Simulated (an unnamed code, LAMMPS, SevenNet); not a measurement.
How well does each level of theory give the bulk modulus B0 of rock-salt KF?

Reference value: 34.2 GPa (measured, 4 K, zero-point motion not removed; as tabulated in Doll and Stoll (1997), arXiv:cond-mat/9707218).

Problem. What do ionic model catlow1977, SevenNet-l3i5, LDA, PBE, r²SCAN, PBE0, Hartree–Fock give, and how far is each from the reference?

Solution. 
```
level (code)                                  value (GPa)  cell (Å³/atom)  difference (%)
--------------------------------------------  -----------  --------------  --------------
ionic model catlow1977 (shell model, LAMMPS)         38.1           18.00           +11.4
SevenNet-l3i5                                        29.9           19.86           -12.6
LDA (unnamed code)                                         43.7           17.20             +28
PBE (unnamed code)                                         29.0           19.91           -15.2
r²SCAN (unnamed code)                                      35.2           18.80            +2.9
PBE0 (unnamed code)                                        31.5           19.32            -7.9
Hartree–Fock (unnamed code)                                30.5           20.11           -10.8
```

Leaving aside ionic model catlow1977 (such potentials are often fitted to it): Once the reference is moved by up to 5.3 % (a margin picked here for doubts on the reference and the settings, and for temperature and zero-point motion) and values within 1.7 % count as equal, the nearest can be r²SCAN (+2.9 %) or PBE0 (-7.9 %). Among them LDA (+28 %) misses by most.

The reference isn't brought to a static lattice, while the calculations are for one, so the differences are not the levels' errors alone.  Each level is taken at its own relaxed cell. Cutoffs and k meshes differ between the levels. The unnamed code's density-functional and Hartree–Fock values are scalar-relativistic unless marked +SOC, with PAW data made under PBE.

Empirical potentials (ionic model catlow1977) are fitted to chosen data: where that held the value shown, agreement is built in, and what lay outside the fit can be far off. Machine-learned potentials (SevenNet-l3i5) are trained on DFT data: a solid inside that data is no test of them.

Differences are worked out from the printed values.

The unnamed code is an electronic-structure program.
